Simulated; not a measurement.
**AlBH₂ (singlet): wave-function methods side by side at scale of all distances = 0.872, cc-pVDZ**

Aim: climb from Hartree-Fock through coupled cluster and multireference methods for AlBH₂ (singlet) at one geometry and basis, and see what each rung misses.

Computed with an electronic-structure code, Gaussian basis. Level: cc-pVDZ, core rule «outside noble gas», up to 6 orbitals frozen.

To be run: UHF; CCSD(T) on RHF; CCSD(T) on UHF; BCCD(T) on RHF; CISD; CCSDT(Q) on RHF; CCSDT(Q) on UHF; CASSCF and MRCISD+Q, 2 electrons in 2 orbitals; CASSCF and NEVPT2, 2 electrons in 2 orbitals; CASSCF and MRCISD+Q, 8 electrons in 10 orbitals; CASSCF and MRCISD+Q(relaxed), 8 electrons in 10 orbitals; CASSCF and NEVPT2, 8 electrons in 10 orbitals.

13 further runs of the same task are left out: 1 for a mislabelled method, 10 that didn't finish, 2 set aside as unsound or not needed.

## Step 1: The geometry

The geometry derives from a PBE0/def2-TZVP stationary point (not a proven minimum). All distances are scaled together.

4 atoms, charge 0, spin multiplicity 1.

Atoms are counted from 1 here; the program's logs count them from 0.

Bond lengths: B1–Al2 1.954 Å, B1–H3 1.052 Å, B1–H4 1.052 Å. Angles: Al2–B1–H3 123.6°, Al2–B1–H4 123.6°, H3–B1–H4 112.9°.

In the tables R marks a restricted determinant and U an unrestricted one; 'valence' is the active space of 8 electrons in 10 orbitals; 'pair' is the active space of 2 electrons in 2 orbitals; energies count from the table's Hartree-Fock row.

## Step 2: UHF

in.yaml

```yaml
crystal:
  periodic: [false, false, false]
  atoms:
    - {symbol: B, position_ang: [0.000000, 0.000000, 1.294733]}
    - {symbol: Al, position_ang: [0.000000, 0.000000, -0.658940]}
    - {symbol: H, position_ang: [0.000000, 0.876343, 1.876039]}
    - {symbol: H, position_ang: [0.000000, -0.876343, 1.876039]}
basis:
  gaussian: {orbitals: cc-pVDZ}
magnetization: {spin_polarized: true, initial_magnetization: 0}
hamiltonian: {xc: hf}
output: {orbitals: {seedname: orbitals}}
```

Run with:

```sh
dft run in.yaml --threads 1 --pin off --events-out ev --progress --plain --max-ram 2393MiB
```

The program printed:

```text
Functional definition: HF
  name "HF"
  cite "Fock, Z. Phys. 61, 126 (1930) doi:10.1007/BF01340294"
  parent pbe
  exchange = exact_x
  correlation = 0
399 factors; integrals over basis functions are off by at most 7.0e-4 eV
mean field evaluation 1: about -7282.0068 eV, gradient 8.2e0 eV
mean field evaluation 2: about -7282.0343 eV, gradient 8.2e0 eV
mean field evaluation 4: about -7282.6703 eV, gradient 4.9e-1 eV
mean field evaluation 8: about -7282.6752 eV, gradient 5.3e-4 eV
mean field evaluation 16: about -7282.7131 eV, gradient 3.3e-1 eV
mean field evaluation 32: about -7282.7845 eV, gradient 4.4e-1 eV
mean field evaluation 64: about -7282.8750 eV, gradient 7.3e-1 eV
mean field evaluation 96: about -7279.9172 eV, gradient 6.2e0 eV
mean field -7283.09426181 eV, -267.6487774628 hartree, gradient 2.3e-5 eV, S^2 0.871135; 6 other end points of the search recorded, 0 dependent functions left out
reference -7283.09426181 eV, -267.6487774628 hartree; 10, 10 occupied and 32, 32 virtual orbitals, 399 factors
Total energy: -7283.09426181 eV, -267.6487774628 hartree
```

It took 0.72 s on 1 thread of Arm Neoverse V2, shared host.

From the report: ⟨S²⟩ of the determinant 0.871 (pure singlet: 0.00). The determinant is far from a pure spin state, so its energy mixes those of several spin states (harmless only where they are near-degenerate, as at dissociation).

The unrestricted solution breaks the spin symmetry, so the restricted determinant is unstable here.

## Step 3: CCSD(T) on RHF

in.yaml: that of step 2 with these lines changed.

```diff
@@ -9,4 +9,3 @@
   gaussian: {orbitals: cc-pVDZ}
-magnetization: {spin_polarized: true, initial_magnetization: 0}
-hamiltonian: {xc: hf}
-output: {orbitals: {seedname: orbitals}}
+magnetization: {spin_polarized: false}
+correlation: {method: ccsd_t, electrons: outside_noble_gas}
```

The command is unchanged.

The program printed, cut to the lines that bear on the results:

```text
Functional definition: HF
  name "HF"
  cite "Fock, Z. Phys. 61, 126 (1930) doi:10.1007/BF01340294"
  parent pbe
[...]
399 factors; integrals over basis functions are off by at most 7.0e-4 eV
[...]
mean field -7282.67515714 eV, -267.6333756503 hartree, gradient 1.6e-6 eV, S^2 0.000000; 3 other end points of the search recorded, 0 dependent functions left out; unrestricted orbitals would lower it
determinant -7282.67515714 eV, -267.6333756503 hartree, with singles and doubles -7287.06805539 eV, -267.7948116833 hartree
determinant -7280.01405457 eV, -267.5355819346 hartree, with singles and doubles -7285.12329828 eV, -267.7233431778 hartree
6 core orbitals not correlated: weight in the atoms' cores, before any rotation towards them, 1.000 or more for the frozen orbitals, at most 0.000 for the correlated occupied ones
reference -7282.67515714 eV, -267.6333756503 hartree; 4, 4 occupied and 32, 32 virtual orbitals, 399 factors
second order -3.37655894 eV of doubles, -0.00000000 eV of singles
cycle   1  -4.39295260 eV  change   -5.4e-5 eV  update   1.9e-3
[...]
cycle   8  -4.39413748 eV  change    6.7e-6 eV  update   3.2e-6
perturbative correction -0.09333907 eV, -0.0034301476 hartree
Total energy: -7287.16263369 eV, -267.7982873717 hartree
```

Run time: 0.63 s. Hardware: 1 thread of Arm Neoverse V2, shared host.

From the report: correlation -4.4875 eV; T1 0.012; largest double amplitude 0.11.

## Step 4: CCSD(T) on UHF

in.yaml: that of step 3 with these lines changed.

```diff
@@ -9,3 +9,3 @@
   gaussian: {orbitals: cc-pVDZ}
-magnetization: {spin_polarized: false}
+magnetization: {spin_polarized: true, initial_magnetization: 0}
 correlation: {method: ccsd_t, electrons: outside_noble_gas}
```

The command is unchanged.

The program printed, cut to the lines that bear on the results:

```text
Functional definition: HF
  name "HF"
  cite "Fock, Z. Phys. 61, 126 (1930) doi:10.1007/BF01340294"
  parent pbe
[...]
399 factors; integrals over basis functions are off by at most 7.0e-4 eV
[...]
mean field -7283.09426181 eV, -267.6487774628 hartree, gradient 2.3e-6 eV, S^2 0.871135; 17 other end points of the search recorded, 0 dependent functions left out
determinant -7283.09426181 eV, -267.6487774628 hartree, with singles and doubles -7287.06635743 eV, -267.7947492847 hartree
determinant -7282.70967345 eV, -267.6346441013 hartree, with singles and doubles -7286.77017499 eV, -267.7838647807 hartree
determinant -7281.15135207 eV, -267.5773768470 hartree, with singles and doubles -7285.21170806 eV, -267.7265921775 hartree
determinant -7280.57681337 eV, -267.5562629390 hartree, with singles and doubles -7284.99952604 eV, -267.7187946319 hartree
[...]
determinant -7282.70967345 eV, -267.6346441013 hartree, with singles and doubles -7286.78331933 eV, -267.7843478264 hartree
determinant -7282.67515714 eV, -267.6333756503 hartree, with singles and doubles -7287.06800281 eV, -267.7948097511 hartree
determinant -7282.67515714 eV, -267.6333756503 hartree, with singles and doubles -7287.06930125 eV, -267.7948574680 hartree
determinant -7280.01405442 eV, -267.5355819291 hartree, with singles and doubles -7285.13476029 eV, -267.7237643990 hartree
6 core orbitals not correlated: weight in the atoms' cores, before any rotation towards them, 1.000 or more for the frozen orbitals, at most 0.000 for the correlated occupied ones
reference -7283.09426181 eV, -267.6487774628 hartree; 4, 4 occupied and 32, 32 virtual orbitals, 399 factors
second order -3.01062864 eV of doubles, -0.00000000 eV of singles
cycle   1  -3.99237676 eV  change   -2.7e-7 eV  update   4.1e-6
perturbative correction -0.08883807 eV, -0.0032647388 hartree
Total energy: -7287.17547663 eV, -267.7987593413 hartree
```

Wall time 4.5 s (1 thread of Arm Neoverse V2, shared host).

From the report: ⟨S²⟩ of the determinant 0.871 (pure singlet: 0.00); correlation -4.0812 eV; T1 0.067; largest double amplitude 0.09. The determinant is far from a pure spin state, so its energy mixes those of several spin states (harmless only where they are near-degenerate, as at dissociation).

## Step 5: BCCD(T) on RHF

in.yaml: that of step 4 with these lines changed.

```diff
@@ -9,3 +9,3 @@
   gaussian: {orbitals: cc-pVDZ}
-magnetization: {spin_polarized: true, initial_magnetization: 0}
-correlation: {method: ccsd_t, electrons: outside_noble_gas}
+magnetization: {spin_polarized: false}
+correlation: {method: bccd_t, electrons: outside_noble_gas}
```

Same command.

The program printed, cut to the lines that bear on the results:

```text
Functional definition: HF
  name "HF"
  cite "Fock, Z. Phys. 61, 126 (1930) doi:10.1007/BF01340294"
  parent pbe
[...]
399 factors; integrals over basis functions are off by at most 7.0e-4 eV
[...]
mean field -7282.67515714 eV, -267.6333756503 hartree, gradient 1.6e-6 eV, S^2 0.000000; 3 other end points of the search recorded, 0 dependent functions left out; unrestricted orbitals would lower it
determinant -7282.67515714 eV, -267.6333756503 hartree, with singles and doubles -7287.06805539 eV, -267.7948116833 hartree
determinant -7280.01405457 eV, -267.5355819346 hartree, with singles and doubles -7285.12329828 eV, -267.7233431778 hartree
6 core orbitals not correlated: weight in the atoms' cores, before any rotation towards them, 1.000 or more for the frozen orbitals, at most 0.000 for the correlated occupied ones
reference -7282.67515714 eV, -267.6333756503 hartree; 4, 4 occupied and 32, 32 virtual orbitals, 399 factors
second order -3.37655894 eV of doubles, -0.00000000 eV of singles
cycle   1  -4.39129452 eV  change    1.6e-3 eV  update   2.9e-3
[...]
cycle   9  -4.39177781 eV  change    1.9e-6 eV  update   2.0e-6
perturbative correction -0.09586915 eV, -0.0035231263 hartree
Total energy: -7287.16280410 eV, -267.7982936342 hartree
```

Run time: 0.69 s. Hardware: 1 thread of Arm Neoverse V2, shared host.

From the report: correlation -4.4876 eV; largest double amplitude 0.11.

## Step 6: CISD

in.yaml: that of step 5 with these lines changed.

```diff
@@ -9,3 +9,2 @@
   gaussian: {orbitals: cc-pVDZ}
-magnetization: {spin_polarized: false}
-correlation: {method: bccd_t, electrons: outside_noble_gas}
+correlation: {active_space: {ras: {orbitals: [4, 0, 32], electrons: 8, max_holes: 2, max_particles: 2}, fixed_orbitals: true}}
```

The command is unchanged.

The program printed:

```text
Functional definition: HF
  name "HF"
  cite "Fock, Z. Phys. 61, 126 (1930) doi:10.1007/BF01340294"
  parent pbe
  exchange = exact_x
  correlation = 0
399 factors; integrals over basis functions are off by at most 7.0e-4 eV
mean field evaluation 1: about -7275.8526 eV, gradient 2.6e1 eV
mean field evaluation 2: about -7275.8538 eV, gradient 2.6e1 eV
mean field evaluation 4: about -7279.8488 eV, gradient 3.0e0 eV
mean field evaluation 8: about -7280.0142 eV, gradient 4.6e-2 eV
mean field evaluation 16: about -7281.3967 eV, gradient 3.5e0 eV
mean field evaluation 32: about -7282.6752 eV, gradient 1.6e-6 eV
mean field -7282.67515714 eV, -267.6333756503 hartree, gradient 1.6e-6 eV, S^2 0.000000; 3 other end points of the search recorded, 0 dependent functions left out
reference -7282.67515714 eV, -267.6333756503 hartree; 10, 10 occupied and 32, 32 virtual orbitals, 399 factors
state -7286.74341402 eV, -267.7828813330 hartree
Total energy: -7286.74341402 eV, -267.7828813330 hartree
```

It took 0.84 s on 1 thread of Arm Neoverse V2, shared host.

From the report: 6,489 determinants.

## Step 7: CCSDT(Q) on RHF

in.yaml: that of step 6 with these lines changed.

```diff
@@ -9,2 +9,3 @@
   gaussian: {orbitals: cc-pVDZ}
-correlation: {active_space: {ras: {orbitals: [4, 0, 32], electrons: 8, max_holes: 2, max_particles: 2}, fixed_orbitals: true}}
+magnetization: {spin_polarized: false}
+correlation: {method: ccsdt_q, electrons: outside_noble_gas}
```

Launched as before.

The program printed, cut to the lines that bear on the results:

```text
Functional definition: HF
  name "HF"
  cite "Fock, Z. Phys. 61, 126 (1930) doi:10.1007/BF01340294"
  parent pbe
[...]
772 factors; integrals over basis functions are off by at most 2.0e-7 eV
[...]
mean field -7282.67517670 eV, -267.6333763693 hartree, gradient 1.6e-6 eV, S^2 0.000000; 3 other end points of the search recorded, 0 dependent functions left out; unrestricted orbitals would lower it
determinant -7282.67517670 eV, -267.6333763693 hartree, with singles and doubles -7287.06807938 eV, -267.7948125651 hartree
determinant -7280.01407610 eV, -267.5355827259 hartree, with singles and doubles -7285.12329524 eV, -267.7233430660 hartree
6 core orbitals not correlated: weight in the atoms' cores, before any rotation towards them, 1.000 or more for the frozen orbitals, at most 0.000 for the correlated occupied ones
reference -7282.67517670 eV, -267.6333763693 hartree; 4, 4 occupied and 32, 32 virtual orbitals, 772 factors
second order -3.37658877 eV of doubles, -0.00000000 eV of singles
cycle   1  -4.07115492 eV  change   -6.9e-1 eV  update   8.1e-2
[...]
cycle  20  -4.51188902 eV  change   -2.9e-7 eV  update   3.6e-7
perturbative correction -0.00526961 eV, -0.0001936546 hartree
Total energy: -7287.19233534 eV, -267.7993788873 hartree
```

Wall time 2.8 s (1 thread of Arm Neoverse V2, shared host).

From the report: correlation -4.5172 eV; T1 0.013; largest double amplitude 0.15.

## Step 8: CCSDT(Q) on UHF

in.yaml: that of step 7 with these lines changed.

```diff
@@ -9,3 +9,3 @@
   gaussian: {orbitals: cc-pVDZ}
-magnetization: {spin_polarized: false}
+magnetization: {spin_polarized: true, initial_magnetization: 0}
 correlation: {method: ccsdt_q, electrons: outside_noble_gas}
```

The command is unchanged.

The program printed, cut to the lines that bear on the results:

```text
Functional definition: HF
  name "HF"
  cite "Fock, Z. Phys. 61, 126 (1930) doi:10.1007/BF01340294"
  parent pbe
[...]
772 factors; integrals over basis functions are off by at most 2.0e-7 eV
[...]
mean field -7283.09428707 eV, -267.6487783912 hartree, gradient 8.3e-6 eV, S^2 0.871138; 17 other end points of the search recorded, 0 dependent functions left out
determinant -7283.09428707 eV, -267.6487783912 hartree, with singles and doubles -7287.06638099 eV, -267.7947501502 hartree
determinant -7282.70969962 eV, -267.6346450633 hartree, with singles and doubles -7286.77019601 eV, -267.7838655530 hartree
determinant -7281.15137300 eV, -267.5773776159 hartree, with singles and doubles -7285.21172548 eV, -267.7265928177 hartree
determinant -7280.57684279 eV, -267.5562640204 hartree, with singles and doubles -7284.99958774 eV, -267.7187968993 hartree
[...]
determinant -7282.67517670 eV, -267.6333763693 hartree, with singles and doubles -7287.06802665 eV, -267.7948106271 hartree
determinant -7282.67517670 eV, -267.6333763693 hartree, with singles and doubles -7287.06932469 eV, -267.7948583293 hartree
determinant -7280.01407595 eV, -267.5355827205 hartree, with singles and doubles -7285.13475734 eV, -267.7237642905 hartree
6 core orbitals not correlated: weight in the atoms' cores, before any rotation towards them, 1.000 or more for the frozen orbitals, at most 0.000 for the correlated occupied ones
reference -7283.09428707 eV, -267.6487783912 hartree; 4, 4 occupied and 32, 32 virtual orbitals, 772 factors
second order -3.01064543 eV of doubles, -0.00000000 eV of singles
cycle   1  -3.62592618 eV  change   -6.2e-1 eV  update   7.9e-2
[...]
cycle  28  -4.10800695 eV  change   -2.3e-7 eV  update   5.8e-7
perturbative correction -0.00465191 eV, -0.0001709545 hartree
Total energy: -7287.20694593 eV, -267.7999158167 hartree
```

It took 19 s on 1 thread of Arm Neoverse V2, shared host.

From the report: ⟨S²⟩ of the determinant 0.871 (pure singlet: 0.00); correlation -4.1127 eV; T1 0.042; largest double amplitude 0.09. The determinant is far from a pure spin state, so its energy mixes those of several spin states (harmless only where they are near-degenerate, as at dissociation).

## Step 9: CASSCF and MRCISD+Q, 2 electrons in 2 orbitals

in.yaml: that of step 8 with these lines changed.

```diff
@@ -9,3 +9,2 @@
   gaussian: {orbitals: cc-pVDZ}
-magnetization: {spin_polarized: true, initial_magnetization: 0}
-correlation: {method: ccsdt_q, electrons: outside_noble_gas}
+correlation: {method: fic_mrcisd_q, electrons: outside_noble_gas, active_space: {window: {electrons: 2, orbitals: 2}}}
```

Same command.

The program printed, cut to the lines that bear on the results:

```text
Functional definition: HF
  name "HF"
  cite "Fock, Z. Phys. 61, 126 (1930) doi:10.1007/BF01340294"
  parent pbe
[...]
399 factors; integrals over basis functions are off by at most 7.0e-4 eV
[...]
mean field -7282.67515714 eV, -267.6333756503 hartree, gradient 1.6e-6 eV, S^2 0.000000; 3 other end points of the search recorded, 0 dependent functions left out; unrestricted orbitals would lower it
reference -7282.67515714 eV, -267.6333756503 hartree; 10, 10 occupied and 32, 32 virtual orbitals, 399 factors
state -7283.17022858 eV, -267.6515691903 hartree
contracted CI cycle   1: correlation 0.00000000 eV, 0.0000000000 hartree, residual 1.45e1 eV
contracted CI cycle   2: correlation -3.53455996 eV, -0.1298926829 hartree, residual 2.13e0 eV
contracted CI cycle   3: correlation -3.65065288 eV, -0.1341590188 hartree, residual 7.57e-1 eV
contracted CI cycle   4: correlation -3.66805774 eV, -0.1347986357 hartree, residual 3.39e-1 eV
contracted CI cycle   5: correlation -3.67170910 eV, -0.1349328206 hartree, residual 1.66e-1 eV
contracted CI cycle   6: correlation -3.67254580 eV, -0.1349635687 hartree, residual 7.98e-2 eV
contracted CI cycle   7: correlation -3.67272339 eV, -0.1349700952 hartree, residual 3.36e-2 eV
contracted CI cycle   8: correlation -3.67275236 eV, -0.1349711598 hartree, residual 1.42e-2 eV
contracted CI cycle   9: correlation -3.67275813 eV, -0.1349713716 hartree, residual 7.30e-3 eV
contracted CI cycle  10: correlation -3.67275975 eV, -0.1349714312 hartree, residual 3.71e-3 eV
contracted CI cycle  11: correlation -3.67276011 eV, -0.1349714445 hartree, residual 1.41e-3 eV
state -7283.17022858 eV, -267.6515691903 hartree; corrected -7287.17607685 eV, -267.7987813989 hartree
Total energy: -7287.17607685 eV, -267.7987813989 hartree
```

Wall time 0.75 s (1 thread of Arm Neoverse V2, shared host).

From the report: 2 determinants; active occupations 1.89, 0.11.

## Step 10: CASSCF and NEVPT2, 2 electrons in 2 orbitals

in.yaml: that of step 9 with these lines changed.

```diff
@@ -9,2 +9,2 @@
   gaussian: {orbitals: cc-pVDZ}
-correlation: {method: fic_mrcisd_q, electrons: outside_noble_gas, active_space: {window: {electrons: 2, orbitals: 2}}}
+correlation: {method: sc_nevpt2, electrons: outside_noble_gas, active_space: {window: {electrons: 2, orbitals: 2}}}
```

Same command.

The program printed:

```text
Functional definition: HF
  name "HF"
  cite "Fock, Z. Phys. 61, 126 (1930) doi:10.1007/BF01340294"
  parent pbe
  exchange = exact_x
  correlation = 0
399 factors; integrals over basis functions are off by at most 7.0e-4 eV
mean field evaluation 1: about -7275.8526 eV, gradient 2.6e1 eV
mean field evaluation 2: about -7275.8538 eV, gradient 2.6e1 eV
mean field evaluation 4: about -7279.8488 eV, gradient 3.0e0 eV
mean field evaluation 8: about -7280.0142 eV, gradient 4.6e-2 eV
mean field evaluation 16: about -7281.3967 eV, gradient 3.5e0 eV
mean field evaluation 32: about -7282.6752 eV, gradient 1.6e-6 eV
mean field -7282.67515714 eV, -267.6333756503 hartree, gradient 1.6e-6 eV, S^2 0.000000; 3 other end points of the search recorded, 0 dependent functions left out; unrestricted orbitals would lower it
reference -7282.67515714 eV, -267.6333756503 hartree; 10, 10 occupied and 32, 32 virtual orbitals, 399 factors
state -7283.17022858 eV, -267.6515691903 hartree
state -7283.17022858 eV, -267.6515691903 hartree; corrected -7286.10603792 eV, -267.7594581935 hartree
Total energy: -7286.10603792 eV, -267.7594581935 hartree
```

Wall time 0.57 s (1 thread of Arm Neoverse V2, shared host).

From the report: 2 determinants; active occupations 1.89, 0.11.

## Step 11: CASSCF and MRCISD+Q, 8 electrons in 10 orbitals

in.yaml: that of step 10 with these lines changed.

```diff
@@ -9,2 +9,2 @@
   gaussian: {orbitals: cc-pVDZ}
-correlation: {method: sc_nevpt2, electrons: outside_noble_gas, active_space: {window: {electrons: 2, orbitals: 2}}}
+correlation: {method: fic_mrcisd_q, electrons: outside_noble_gas, active_space: {window: {electrons: 8, orbitals: 10}, shells: [{species: Al, l: s, shell: 3}, {species: Al, l: p, shell: 3}, {species: B, l: s, shell: 2}, {species: B, l: p, shell: 2}, {species: H, l: s, shell: 1}]}}
```

The command is unchanged.

The program printed, cut to the lines that bear on the results:

```text
Functional definition: HF
  name "HF"
  cite "Fock, Z. Phys. 61, 126 (1930) doi:10.1007/BF01340294"
  parent pbe
[...]
772 factors; integrals over basis functions are off by at most 2.0e-7 eV
[...]
mean field -7282.67517670 eV, -267.6333763693 hartree, gradient 1.6e-6 eV, S^2 0.000000; 3 other end points of the search recorded, 0 dependent functions left out; unrestricted orbitals would lower it
reference -7282.67517670 eV, -267.6333763693 hartree; 10, 10 occupied and 32, 32 virtual orbitals, 772 factors
state -7284.87882575 eV, -267.7143589781 hartree
contracted CI cycle   1: correlation 0.00000000 eV, 0.0000000000 hartree, residual 1.15e1 eV
contracted CI cycle   2: correlation -2.07170927 eV, -0.0761339115 hartree, residual 2.65e0 eV
contracted CI cycle   3: correlation -2.18624815 eV, -0.0803431376 hartree, residual 6.38e-1 eV
contracted CI cycle   4: correlation -2.19250676 eV, -0.0805731373 hartree, residual 1.65e-1 eV
contracted CI cycle   5: correlation -2.19292114 eV, -0.0805883654 hartree, residual 4.16e-2 eV
contracted CI cycle   6: correlation -2.19294879 eV, -0.0805893816 hartree, residual 1.16e-2 eV
contracted CI cycle   7: correlation -2.19295099 eV, -0.0805894626 hartree, residual 3.50e-3 eV
contracted CI cycle   8: correlation -2.19295120 eV, -0.0805894703 hartree, residual 1.16e-3 eV
state -7284.87882575 eV, -267.7143589781 hartree; corrected -7287.17214866 eV, -267.7986370406 hartree
Total energy: -7287.17214866 eV, -267.7986370406 hartree
Checks for a lower state left out: starts, orbital_swaps
```

It took 8.5 s on 1 thread of Arm Neoverse V2, shared host; peak memory 0.53 GiB.

From the report: 11,148 determinants; active occupations 1.99, 1.99, 1.95, 1.85, 0.09, 0.07, 0.03, 0.01, 0.01, 0.01.

(Continued in part 2 of 2.)
